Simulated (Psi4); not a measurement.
**NF3 (nitrogen trifluoride) at wB97M-V/cc-pVTZ**

Aim: the vertical ionisation energy of NF3 (nitrogen trifluoride) at wB97M-V/cc-pVTZ, from 2 runs. 

The calculation is run with Psi4 1.11.

**The experiment to reproduce.**

From NIST CCCBDB, for the gas: dipole moment 0.23 D.

The results are compared with them further down.

## Step 1: The system as given

NF3 has 4 atoms, charge 0, and is taken as a singlet. SMILES: `FN(F)F`. Geometry: relaxed at PBE0-D4/def2-TZVP.

Bond lengths: F1–N2 1.360 Å, N2–F3 1.360 Å, N2–F4 1.360 Å. Angles: F1–N2–F3 102.1°, F1–N2–F4 102.1°, F3–N2–F4 102.1°.

## Step 2: A single-point energy at wB97M-V/cc-pVTZ

Input file f3n.inp:

```
memory 2200 MB

molecule {
  0 1
  F      0.614010     0.000340     1.066930
  N      0.353420    -0.074150    -0.266250
  F     -0.636280    -1.006490    -0.312240
  F     -0.331150     1.080310    -0.488440
  units angstrom
  symmetry c1
  no_reorient
  no_com
}

set basis cc-pVTZ
set puream true
set e_convergence 1e-09
set d_convergence 1e-08
set scf_type pk
set dft_radial_points 99
set dft_spherical_points 590

energy("wb97m-v")
print_variables()
```

Started as:

```
psi4 f3n.inp f3n.out -n 1
```

f3n.out, cut to the lines that bear on the results:

```text
[...]
  Running in c1 symmetry.
[...]
  Nuclear repulsion =  134.276059580442933
[...]
  Multiplicity = 1
[...]
  Nalpha       = 17
  Nbeta        = 17
[...]
    Number of basis functions: 120
[...]
   @RKS iter   1:  -354.02880626689193   -3.38338e-01   4.91187e-03 ADIIS/DIIS
[...]
   @RKS iter  11:  -354.14136122823396   -1.06297e-11   7.10151e-09 DIIS
[...]
    Orbital Energies [Eh]
    ---------------------
    Doubly Occupied:
       1A    -24.976598     2A    -24.976593     3A    -24.976583
       4A    -14.803808     5A     -1.517795     6A     -1.385092
       7A     -1.385082     8A     -0.953369     9A     -0.748700
      10A     -0.748697    11A     -0.707384    12A     -0.609239
      13A     -0.609237    14A     -0.560970    15A     -0.560967
      16A     -0.546195    17A     -0.461103
[...]
  @RKS Final Energy:  -354.14136122823396
   => Energetics <=
    Nuclear Repulsion Energy =            134.2760595804429329
    One-Electron Energy =                -758.1765225069802909
    Two-Electron Energy =                 297.6804869417897521
    DFT Exchange-Correlation Energy =     -28.0622343321456711
    Empirical Dispersion Energy =           0.0000000000000000
    VV10 Nonlocal Energy =                  0.1408490886592825
    Total Energy =                       -354.1413612282339614
[...]
 Multipole Moments:
 ------------------------------------------------------------------------------------
     Multipole            Electronic (a.u.)      Nuclear  (a.u.)        Total (a.u.)
 ------------------------------------------------------------------------------------
 L = 1.  Multiply by 2.5417464519 to convert [e a0] to [Debye]
 Dipole X            :          1.3785503           -1.3357340            0.0428163
 Dipole Y            :         -0.2893435            0.2804165           -0.0089270
 Dipole Z            :         -1.0385200            1.0062792           -0.0322409
 Magnitude           :                                                    0.0543360
[...]
```

It took 39 s on 1 thread of Intel Xeon 6975P-C (Granite Rapids), shared host; peak memory 0.97 GiB.

## Step 3: The doublet cation at the same level

Input file input.dat:

```
memory 2.2 GB

molecule {
  1 2
  F      1.16031074     0.00064251     2.01620549
  N      0.66786701    -0.14012319    -0.50313958
  F     -1.20239494    -1.90199045    -0.59004809
  F     -0.62578281     2.04149003    -0.92301783
  units bohr
  symmetry c1
}

set basis cc-pVTZ
set reference uks
set puream true
set e_convergence 1e-09
set d_convergence 1e-08
set scf_type pk
set dft_radial_points 99
set dft_spherical_points 590
set maxiter 100

E, wfn = energy('wb97m-v', return_wfn=True)
```

Started as:

```
psi4 -i input.dat -o output.dat -n 1
```

output.dat, cut to the lines that bear on the results:

```text
[...]
  Running in c1 symmetry.
[...]
  Nuclear repulsion =  134.276059561418833
[...]
  Multiplicity = 2
[...]
  Nalpha       = 17
  Nbeta        = 16
[...]
    Number of basis functions: 120
[...]
   @UKS iter   1:  -353.40707710469161    2.83391e-01   6.51734e-03 DIIS/ADIIS
[...]
   @UKS iter  14:  -353.65116082045500   -2.38742e-12   3.34347e-09 DIIS
[...]
   @S^2 Observed:                7.572806934E-01
[...]
    Orbital Energies [Eh]
    ---------------------
    Alpha Occupied:
       1A    -25.348901     2A    -25.348898     3A    -25.348889
       4A    -15.235702     5A     -1.874973     6A     -1.737268
       7A     -1.737260     8A     -1.317162     9A     -1.103049
      10A     -1.103046    11A     -1.079318    12A     -0.952665
      13A     -0.952663    14A     -0.901209    15A     -0.901206
      16A     -0.885487    17A     -0.859521
    Alpha Virtual:
      18A     -0.242155    19A     -0.242145    20A     -0.209096
      21A      0.188204    22A      0.188208    23A      0.196114
      24A      0.255814    25A      0.489039    26A      0.489042
[...]
  @UKS Final Energy:  -353.65116082045500
   => Energetics <=
    Nuclear Repulsion Energy =            134.2760595614188333
    One-Electron Energy =                -746.1810132823369486
    Two-Electron Energy =                 285.8824508465335725
    DFT Exchange-Correlation Energy =     -27.7664902180051882
    Empirical Dispersion Energy =           0.0000000000000000
    VV10 Nonlocal Energy =                  0.1378322719346844
    Total Energy =                       -353.6511608204550043
[...]
 Multipole Moments:
 ------------------------------------------------------------------------------------
     Multipole            Electronic (a.u.)      Nuclear  (a.u.)        Total (a.u.)
 ------------------------------------------------------------------------------------
 L = 1.  Multiply by 2.5417464519 to convert [e a0] to [Debye]
 Dipole X            :          0.0493705            0.2619290            0.3112995
 Dipole Y            :         -0.0103294           -0.0549564           -0.0652858
 Dipole Z            :         -0.0371842           -0.1973249           -0.2345091
 Magnitude           :                                                    0.3951761
[...]
```

Wall time 59 s (1 thread of Intel Xeon 6975P-C (Granite Rapids), shared host); peak memory 0.98 GiB.

## Step 4: What came out

At wB97M-V/cc-pVTZ:

```
                                          quantity          value
                         singlet NF3: total energy  -354.14136 Eh
                        singlet NF3: dipole moment         0.14 D
                          singlet NF3: HOMO energy      -12.55 eV
                          singlet NF3: LUMO energy        3.64 eV
                        singlet NF3: HOMO–LUMO gap       16.19 eV
                      doublet cation: total energy  -353.65116 Eh
doublet cation: HOMO energy (highest over α and β)      -23.39 eV
 doublet cation: LUMO energy (lowest over α and β)      -14.09 eV
                              doublet cation: ⟨S²⟩          0.757
vertical ionisation energy (to the doublet cation)      13.339 eV
```

The vertical ionisation energy comes to 13.34 eV (1287 kJ/mol). −ε(HOMO) before ionisation, 12.55 eV, is 0.79 eV below this ionisation energy. At wB97M-V/cc-pVTZ: The measured dipole moment is 0.23 D (NIST CCCBDB); the computed value is 0.09 D (40 %) too low.
